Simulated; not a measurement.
# H3S+ (triplet): one geometry, many settings at distance S1–H3 = 1.860 Å

Aim: run H3S+ (triplet) at one geometry under a spread of methods and options, and see what each costs and gives.

Program: an electronic-structure code, Gaussian basis. Level of theory: the settings change from run to run. These are calculated values, not measurements.

23 further runs of the same task are left out: 1 for a mislabelled method, 16 that didn't finish, 6 set aside as unsound or not needed.

**1. The system**

The geometry derives from a PBE0/def2-TZVP stationary point (not a proven minimum). One bond is set to the value named and the two fragments are kept rigid.

4 atoms, charge 1, spin multiplicity 3.

Atoms are counted from 1 here; the program's logs count them from 0.

Bond lengths: S1–H2 1.357 Å, S1–H4 1.520 Å. Angles: H2–S1–H4 89.9°.

**2. CASCI(4,3)/6-31G***

Input file in.yaml:

```yaml
crystal:
  periodic: [false, false, false]
  atoms:
    - {symbol: S, position_ang: [0.000000, -0.039116, -0.009763]}
    - {symbol: H, position_ang: [0.000000, 1.318364, -0.009763]}
    - {symbol: H, position_ang: [0.000000, -0.036778, 1.850236]}
    - {symbol: H, position_ang: [0.000000, -0.037205, -1.529890]}
basis:
  gaussian: {orbitals: "6-31G*"}
total_charge: 1
magnetization: {spin_polarized: false, initial_magnetization: 2}
hamiltonian: {pseudopotentials: {relativity: scalar}}
correlation: {active_space: {window: {electrons: 4, orbitals: 3}, fixed_orbitals: true}}
accuracy: high
```

The run is started by

```console
$ dft run in.yaml --threads 1 --pin off --events-out ev --progress --plain --max-ram 2393MiB
```

The program printed:

```text
Functional definition: HF
  name "HF"
  cite "Fock, Z. Phys. 61, 126 (1930) doi:10.1007/BF01340294"
  parent pbe
  exchange = exact_x
  correlation = 0
445 factors; integrals over basis functions are off by at most 2.9e-9 eV
mean field evaluation 1: about -10876.8447 eV, gradient 9.2e0 eV
mean field evaluation 2: about -10876.8522 eV, gradient 9.2e0 eV
mean field evaluation 4: about -10877.5409 eV, gradient 1.6e0 eV
mean field evaluation 8: about -10877.6122 eV, gradient 1.4e-4 eV
mean field -10877.61220563 eV, -399.7448754464 hartree, gradient 1.4e-8 eV, S^2 2.000000; 0 other end points of the search recorded, 0 dependent functions left out
reference -10877.61220563 eV, -399.7448754464 hartree; 10, 8 occupied and 15, 17 virtual orbitals, 445 factors
state -10877.61220563 eV, -399.7448754464 hartree
Total energy: -10877.61220563 eV, -399.7448754464 hartree
Relativity: scalar
```

Run time: 0.53 s. Hardware: 1 thread of AMD EPYC, shared host.

From the report: 4 determinants; active occupations 2.00, 1.00, 1.00. With so small a space the active step adds no correlation: the energy is the mean field's.

**3. MRCISD+Q(6,6)/cc-pVDZ**

Input file in.yaml:

```yaml
crystal:
  periodic: [false, false, false]
  atoms:
    - {symbol: S, position_ang: [0.000000, -0.039116, -0.009763]}
    - {symbol: H, position_ang: [0.000000, 1.318364, -0.009763]}
    - {symbol: H, position_ang: [0.000000, -0.036778, 1.850236]}
    - {symbol: H, position_ang: [0.000000, -0.037205, -1.529890]}
basis:
  gaussian: {orbitals: cc-pVDZ}
total_charge: 1
magnetization: {spin_polarized: false, initial_magnetization: 2}
correlation: {method: fic_mrcisd_q, electrons: outside_noble_gas, active_space: {window: {electrons: 6, orbitals: 6}}}
scf: {lower_state_search: off}
```

Same command.

The program printed (excerpt; [...] marks lines left out):

```text
Functional definition: HF
  name "HF"
  cite "Fock, Z. Phys. 61, 126 (1930) doi:10.1007/BF01340294"
  parent pbe
[...]
326 factors; integrals over basis functions are off by at most 1.4e-3 eV
[...]
mean field -10852.33139001 eV, -398.8158226085 hartree, gradient 2.6e-6 eV, S^2 2.000000; 0 other end points of the search recorded, 0 dependent functions left out
reference -10852.33139001 eV, -398.8158226085 hartree; 10, 8 occupied and 23, 25 virtual orbitals, 326 factors
state -10853.48557997 eV, -398.8582383073 hartree
contracted CI cycle   1: correlation 0.00000000 eV, 0.0000000000 hartree, residual 1.40e1 eV
contracted CI cycle   2: correlation -3.02548443 eV, -0.1111845021 hartree, residual 2.71e0 eV
contracted CI cycle   3: correlation -3.13977983 eV, -0.1153847806 hartree, residual 6.42e-1 eV
contracted CI cycle   4: correlation -3.14656992 eV, -0.1156343117 hartree, residual 1.88e-1 eV
contracted CI cycle   5: correlation -3.14712927 eV, -0.1156548674 hartree, residual 5.68e-2 eV
contracted CI cycle   6: correlation -3.14717946 eV, -0.1156567118 hartree, residual 1.69e-2 eV
contracted CI cycle   7: correlation -3.14718387 eV, -0.1156568739 hartree, residual 4.69e-3 eV
contracted CI cycle   8: correlation -3.14718421 eV, -0.1156568863 hartree, residual 1.27e-3 eV
state -10853.48557997 eV, -398.8582383073 hartree; corrected -10856.80691690 eV, -398.9802951880 hartree
Total energy: -10856.80691690 eV, -398.9802951880 hartree
Checks for a lower state left out: stability, starts, cluster_reference, orbital_swaps, neighbouring_geometries, increment
```

Run time: 2 s. Hardware: 1 thread of AMD EPYC, shared host.

From the report: 200 determinants; active occupations 1.97, 1.95, 1.00, 1.00, 0.05, 0.02.

**4. CCSD on UHF/cc-pVDZ**

Edit in.yaml of step 3 so:

```diff
@@ -10,4 +10,4 @@
 total_charge: 1
-magnetization: {spin_polarized: false, initial_magnetization: 2}
-correlation: {method: fic_mrcisd_q, electrons: outside_noble_gas, active_space: {window: {electrons: 6, orbitals: 6}}}
-scf: {lower_state_search: off}
+magnetization: {spin_polarized: true, initial_magnetization: 2}
+correlation: {method: ccsd, electrons: outside_noble_gas}
+scf: {omitted_lower_state_checks: [cluster_reference]}
```

Launched as before.

The program printed (excerpt; [...] marks lines left out):

```text
Functional definition: HF
  name "HF"
  cite "Fock, Z. Phys. 61, 126 (1930) doi:10.1007/BF01340294"
  parent pbe
[...]
326 factors; integrals over basis functions are off by at most 1.4e-3 eV
[...]
mean field -10852.58251246 eV, -398.8250511881 hartree, gradient 1.4e-6 eV, S^2 2.041965; 0 other end points of the search recorded, 0 dependent functions left out
5 core orbitals not correlated: weight in the atoms' cores, before any rotation towards them, 1.000 or more for the frozen orbitals, at most 0.000 for the correlated occupied ones
reference -10852.58251246 eV, -398.8250511881 hartree; 5, 3 occupied and 23, 25 virtual orbitals, 326 factors
second order -3.30831354 eV of doubles, -0.00000000 eV of singles
cycle   1  -3.83762495 eV  change   -5.3e-1 eV  update   5.6e-2
[...]
cycle  10  -4.09756872 eV  change   -5.2e-6 eV  update   8.5e-6
Total energy: -10856.68008118 eV, -398.9756340612 hartree
Checks for a lower state left out: cluster_reference
```

Run time: 0.99 s. Hardware: 1 thread of AMD EPYC, shared host.

From the report: ⟨S²⟩ of the determinant 2.042 (pure triplet: 2.00); correlation -4.0976 eV; T1 0.018; largest double amplitude 0.08.

**5. BCCD on ROHF/6-31G***

Input file in.yaml:

```yaml
crystal:
  periodic: [false, false, false]
  atoms:
    - {symbol: S, position_ang: [0.000000, -0.039116, -0.009763]}
    - {symbol: H, position_ang: [0.000000, 1.318364, -0.009763]}
    - {symbol: H, position_ang: [0.000000, -0.036778, 1.850236]}
    - {symbol: H, position_ang: [0.000000, -0.037205, -1.529890]}
basis:
  gaussian: {orbitals: "6-31G*"}
total_charge: 1
magnetization: {spin_polarized: false, initial_magnetization: 2}
correlation: {method: bccd, electrons: outside_noble_gas}
scf: {lower_state_search: off}
output: {forces: true}
```

Launched as before.

The program printed (excerpt; [...] marks lines left out):

```text
Functional definition: HF
  name "HF"
  cite "Fock, Z. Phys. 61, 126 (1930) doi:10.1007/BF01340294"
  parent pbe
[...]
262 factors; integrals over basis functions are off by at most 9.6e-4 eV
[...]
mean field -10851.36686539 eV, -398.7803769826 hartree, gradient 2.1e-6 eV, S^2 2.000000; 0 other end points of the search recorded, 0 dependent functions left out
5 core orbitals not correlated: weight in the atoms' cores, before any rotation towards them, 1.000 or more for the frozen orbitals, at most 0.000 for the correlated occupied ones
reference -10851.36686539 eV, -398.7803769826 hartree; 5, 3 occupied and 15, 17 virtual orbitals, 262 factors
second order -2.92148817 eV of doubles, -0.12270015 eV of singles
cycle   1  -3.57600242 eV  change   -5.3e-1 eV  update   5.7e-2
[...]
cycle  12  -3.81063887 eV  change    2.8e-7 eV  update   1.4e-6
[...]
Total energy: -10855.17750426 eV, -398.9204153781 hartree
Atom 0 at     0.000000    -0.039116    -0.009763 Å, force     0.000000     0.144989    -2.551533 eV/Å
Atom 1 at     0.000000     1.318364    -0.009763 Å, force    -0.000000    -0.009465     0.182788 eV/Å
Atom 2 at     0.000000    -0.036778     1.850236 Å, force     0.000000     0.013883     0.666690 eV/Å
Atom 3 at     0.000000    -0.037205    -1.529890 Å, force     0.000000    -0.149407     1.702055 eV/Å
Dipole moment:    -0.000000     0.236758    -0.195053 e Å
Checks for a lower state left out: starts, cluster_reference, orbital_swaps, neighbouring_geometries, increment
```

It took 1.5 s on 1 thread of AMD EPYC, shared host.

From the report: correlation -3.8106 eV; largest double amplitude 0.09.

**6. BCCD(T) on UHF/cc-pVDZ**

Input file in.yaml:

```yaml
crystal:
  periodic: [false, false, false]
  atoms:
    - {symbol: S, position_ang: [0.000000, -0.039116, -0.009763]}
    - {symbol: H, position_ang: [0.000000, 1.318364, -0.009763]}
    - {symbol: H, position_ang: [0.000000, -0.036778, 1.850236]}
    - {symbol: H, position_ang: [0.000000, -0.037205, -1.529890]}
basis:
  gaussian: {orbitals: cc-pVDZ}
total_charge: 1
magnetization: {spin_polarized: true, initial_magnetization: 2}
correlation: {method: bccd_t, electrons: outside_noble_gas, diis_vectors: 12}
scf: {lower_state_search: full}
```

The command is unchanged.

The program printed (excerpt; [...] marks lines left out):

```text
Functional definition: HF
  name "HF"
  cite "Fock, Z. Phys. 61, 126 (1930) doi:10.1007/BF01340294"
  parent pbe
[...]
326 factors; integrals over basis functions are off by at most 1.4e-3 eV
[...]
mean field -10852.58251246 eV, -398.8250511881 hartree, gradient 1.4e-6 eV, S^2 2.041965; 6 other end points of the search recorded, 0 dependent functions left out
5 core orbitals not correlated: weight in the atoms' cores, before any rotation towards them, 1.000 or more for the frozen orbitals, at most 0.000 for the correlated occupied ones
reference -10852.58251246 eV, -398.8250511881 hartree; 5, 3 occupied and 23, 25 virtual orbitals, 326 factors
second order -3.30831354 eV of doubles, -0.00000000 eV of singles
cycle   1  -3.85255376 eV  change   -5.4e-1 eV  update   5.6e-2
[...]
cycle  11  -4.09469040 eV  change    5.3e-6 eV  update   5.5e-6
perturbative correction -0.10103437 eV, -0.0037129446 hartree
Total energy: -10856.77823723 eV, -398.9792412295 hartree
```

It took 2.5 s on 1 thread of AMD EPYC, shared host.

From the report: ⟨S²⟩ of the determinant 2.042 (pure triplet: 2.00); correlation -4.1957 eV; largest double amplitude 0.09.

**7. CCSDT(Q)/B on UHF/6-31G***

Edit in.yaml of step 6 so:

```diff
@@ -8,6 +8,5 @@
 basis:
-  gaussian: {orbitals: cc-pVDZ}
+  gaussian: {orbitals: "6-31G*"}
 total_charge: 1
 magnetization: {spin_polarized: true, initial_magnetization: 2}
-correlation: {method: bccd_t, electrons: outside_noble_gas, diis_vectors: 12}
-scf: {lower_state_search: full}
+correlation: {method: ccsdt_q_b, electrons: outside_noble_gas}
```

The command is unchanged.

The program printed (excerpt; [...] marks lines left out):

```text
Functional definition: HF
  name "HF"
  cite "Fock, Z. Phys. 61, 126 (1930) doi:10.1007/BF01340294"
  parent pbe
[...]
444 factors; integrals over basis functions are off by at most 1.6e-7 eV
[...]
mean field -10851.61252315 eV, -398.7894047385 hartree, gradient 3.6e-6 eV, S^2 2.041969; 0 other end points of the search recorded, 0 dependent functions left out
5 core orbitals not correlated: weight in the atoms' cores, before any rotation towards them, 1.000 or more for the frozen orbitals, at most 0.000 for the correlated occupied ones
reference -10851.61252315 eV, -398.7894047385 hartree; 5, 3 occupied and 15, 17 virtual orbitals, 444 factors
second order -2.79630666 eV of doubles, -0.00000000 eV of singles
cycle   1  -3.29690551 eV  change   -5.0e-1 eV  update   6.0e-2
[...]
cycle  14  -3.66944167 eV  change    3.4e-7 eV  update   6.5e-7
perturbative correction -0.00296940 eV, -0.0001091233 hartree
Total energy: -10855.28493422 eV, -398.9243633562 hartree
```

It took 6.5 s on 1 thread of AMD EPYC, shared host.

From the report: ⟨S²⟩ of the determinant 2.042 (pure triplet: 2.00); correlation -3.6724 eV; T1 0.017; largest double amplitude 0.10.

**8. CCSDT on UHF/cc-pVDZ**

Edit in.yaml of step 7 so:

```diff
@@ -8,5 +8,6 @@
 basis:
-  gaussian: {orbitals: "6-31G*"}
+  gaussian: {orbitals: cc-pVDZ}
 total_charge: 1
 magnetization: {spin_polarized: true, initial_magnetization: 2}
-correlation: {method: ccsdt_q_b, electrons: outside_noble_gas}
+correlation: {method: ccsdt, electrons: valence, diis_vectors: 4}
+scf: {omitted_lower_state_checks: [cluster_reference]}
```

The command is unchanged.

The program printed (excerpt; [...] marks lines left out):

```text
Functional definition: HF
  name "HF"
  cite "Fock, Z. Phys. 61, 126 (1930) doi:10.1007/BF01340294"
  parent pbe
[...]
617 factors; integrals over basis functions are off by at most 2.5e-7 eV
[...]
mean field -10852.58254502 eV, -398.8250523849 hartree, gradient 1.4e-6 eV, S^2 2.041965; 0 other end points of the search recorded, 0 dependent functions left out
5 core orbitals not correlated: weight in the atoms' cores, before any rotation towards them, 1.000 or more for the frozen orbitals, at most 0.000 for the correlated occupied ones
reference -10852.58254502 eV, -398.8250523849 hartree; 5, 3 occupied and 23, 25 virtual orbitals, 617 factors
second order -3.30833407 eV of doubles, -0.00000000 eV of singles
cycle   1  -3.83762907 eV  change   -5.3e-1 eV  update   6.1e-2
[...]
cycle  17  -4.21680657 eV  change   -7.9e-7 eV  update   5.4e-7
Total energy: -10856.79935159 eV, -398.9800171681 hartree
Checks for a lower state left out: cluster_reference
```

Wall time 6.5 s (1 thread of AMD EPYC, shared host).

From the report: ⟨S²⟩ of the determinant 2.042 (pure triplet: 2.00); correlation -4.2168 eV; T1 0.019; largest double amplitude 0.09.

**9. BCCD on ROHF/def2-mTZVP**

Input file in.yaml:

```yaml
crystal:
  periodic: [false, false, false]
  atoms:
    - {symbol: S, position_ang: [0.000000, -0.039116, -0.009763]}
    - {symbol: H, position_ang: [0.000000, 1.318364, -0.009763]}
    - {symbol: H, position_ang: [0.000000, -0.036778, 1.850236]}
    - {symbol: H, position_ang: [0.000000, -0.037205, -1.529890]}
basis:
  gaussian: {orbitals: def2-mTZVP}
total_charge: 1
magnetization: {spin_polarized: false, initial_magnetization: 2}
correlation: {method: bccd, electrons: all}
output: {forces: true}
```

The command is unchanged.

The program printed (excerpt; [...] marks lines left out):

```text
Functional definition: HF
  name "HF"
  cite "Fock, Z. Phys. 61, 126 (1930) doi:10.1007/BF01340294"
  parent pbe
[...]
303 factors; integrals over basis functions are off by at most 8.6e-4 eV
[...]
mean field -10852.20512555 eV, -398.8111824750 hartree, gradient 1.2e-6 eV, S^2 2.000000; 0 other end points of the search recorded, 0 dependent functions left out
[...]
reference -10852.20512555 eV, -398.8111824750 hartree; 10, 8 occupied and 21, 23 virtual orbitals, 303 factors
second order -3.88565940 eV of doubles, -0.12658028 eV of singles
cycle   1  -4.52080547 eV  change   -5.1e-1 eV  update   5.7e-2
[...]
cycle  12  -4.75821427 eV  change   -5.7e-7 eV  update   1.6e-6
[...]
Total energy: -10856.96333982 eV, -398.9860436244 hartree
Atom 0 at     0.000000    -0.039116    -0.009763 Å, force    -0.000000    -0.186962    -2.226985 eV/Å
Atom 1 at     0.000000     1.318364    -0.009763 Å, force    -0.000000     0.276298     0.179609 eV/Å
Atom 2 at     0.000000    -0.036778     1.850236 Å, force    -0.000000     0.033187     0.584163 eV/Å
Atom 3 at     0.000000    -0.037205    -1.529890 Å, force    -0.000000    -0.122523     1.463212 eV/Å
Dipole moment:     0.000000     0.235899    -0.188943 e Å
```

Wall time 5.5 s (1 thread of AMD EPYC, shared host).

From the report: correlation -4.7582 eV; largest double amplitude 0.08.

**10. CCSDT(Q) on ROHF/cc-pVDZ**

Edit in.yaml of step 9 so:

```diff
@@ -8,6 +8,6 @@
 basis:
-  gaussian: {orbitals: def2-mTZVP}
+  gaussian: {orbitals: cc-pVDZ}
 total_charge: 1
 magnetization: {spin_polarized: false, initial_magnetization: 2}
-correlation: {method: bccd, electrons: all}
-output: {forces: true}
+correlation: {method: ccsdt_q, electrons: outside_noble_gas}
+accuracy: high
```

Launched as before.

The program printed (excerpt; [...] marks lines left out):

```text
Functional definition: HF
  name "HF"
  cite "Fock, Z. Phys. 61, 126 (1930) doi:10.1007/BF01340294"
  parent pbe
[...]
679 factors; integrals over basis functions are off by at most 4.0e-9 eV
[...]
mean field -10852.33142496 eV, -398.8158238928 hartree, gradient 2.7e-8 eV, S^2 2.000000; 1 other end points of the search recorded, 0 dependent functions left out
determinant -10852.33142496 eV, -398.8158238928 hartree, with singles and doubles -10856.67570262 eV, -398.9754731520 hartree
determinant -10848.88509620 eV, -398.6891736469 hartree, with singles and doubles -10853.15267476 eV, -398.8460042664 hartree
5 core orbitals not correlated: weight in the atoms' cores, before any rotation towards them, 1.000 or more for the frozen orbitals, at most 0.000 for the correlated occupied ones
reference -10852.33142496 eV, -398.8158238928 hartree; 5, 3 occupied and 23, 25 virtual orbitals, 679 factors
second order -3.44531301 eV of doubles, -0.12604474 eV of singles
cycle   1  -4.09975798 eV  change   -5.3e-1 eV  update   6.1e-2
[...]
cycle  25  -4.46742338 eV  change   9.6e-11 eV  update  5.0e-10
perturbative correction -0.00492193 eV, -0.0001808775 hartree
Total energy: -10856.80377026 eV, -398.9801795512 hartree
```

Run time: 21 s. Hardware: 1 thread of AMD EPYC, shared host.

From the report: correlation -4.4723 eV; T1 0.032; largest double amplitude 0.09.

**11. The runs in one table**

Where basis and cores are those of an earlier UCCSDT(Q)/cc-pVDZ run (-10856.8040 eV), and the state is the same kind, the miss against it is given.

| level | correlated | functions | energy (eV) | from UCCSDT(Q) (meV) | time |
| --- | --- | --- | --- | --- | --- |
| CASCI(4,3)/6-31G* (relativity set) |  | 25 | -10877.6122 |  | 0.53 s |
| MRCISD+Q(6,6)/cc-pVDZ | outside noble gas | 33 | -10856.8069 | -2.9 | 2 s |
| CCSD on UHF/cc-pVDZ | outside noble gas | 33 | -10856.6801 | 124.0 | 0.99 s |
| BCCD on ROHF/6-31G* | outside noble gas | 25 | -10855.1775 |  | 1.5 s |
| BCCD(T) on UHF/cc-pVDZ | outside noble gas | 33 | -10856.7782 | 25.8 | 2.5 s |
| CCSDT(Q)/B on UHF/6-31G* | outside noble gas | 25 | -10855.2849 |  | 6.5 s |
| CCSDT on UHF/cc-pVDZ | valence | 33 | -10856.7994 | 4.7 | 6.5 s |
| BCCD on ROHF/def2-mTZVP | all | 31 | -10856.9633 |  | 5.5 s |
| CCSDT(Q) on ROHF/cc-pVDZ | outside noble gas | 33 | -10856.8038 | 0.3 | 21 s |

**12. Outcome**

| quantity | value |
| --- | --- |
| runs | 9 |
| quickest | CASCI(4,3)/6-31G* (relativity set), 0.53 s |
| slowest | CCSDT(Q) on ROHF/cc-pVDZ, 21 s |

What this shows: Total energies in different bases, with other cores or another treatment of relativity can't be set against each other. CCSDT(Q) on ROHF/cc-pVDZ took 39 times as long as CASCI(4,3)/6-31G* (relativity set); the jobs differ in more than the method. Among the correlated runs with a miss given, it spans -3 to +124 meV.
